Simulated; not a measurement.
RbBr (rock salt, Fm-3m), plane-wave PAW PBE, all energies at zero smearing, with the estimated change up to a 700 eV cutoff added, with one set of potentials and settings (totals compare only within such a set). Cell of 2 atoms (1 Rb, 1 Br): -6054.071 eV.

| element | reference phase | E (eV/atom) |
|---|---|---|
| Rb | Cmcm, 2 atoms in the cell | -3267.3525 |
| Br | Cmce, 4 atoms in the cell | -2783.1821 |

Formation energy per atom, worked out: (-6054.071 − 1×(-3267.3525) − 1×(-2783.1821))/2 = -1.768 eV/atom (-171 kJ per mol of atoms), at 0 K, without zero-point energy or fitted corrections.

Measured, for comparison: ΔH_f (eV/atom) -2.04 [room temperature; 298 K; as given in Amanda Wang, Ryan Kingsbury, Matthew McDermott et al., Scientific Reports (2021), doi:10.1038/s41598-021-94550-5] against -1.77. The calculation is for a static lattice.

Symmetry was held in the PBE relaxation. The references are the lowest solids computed at this level, not always the standard phases.

Potentials: the later of the program's two PAW sets.
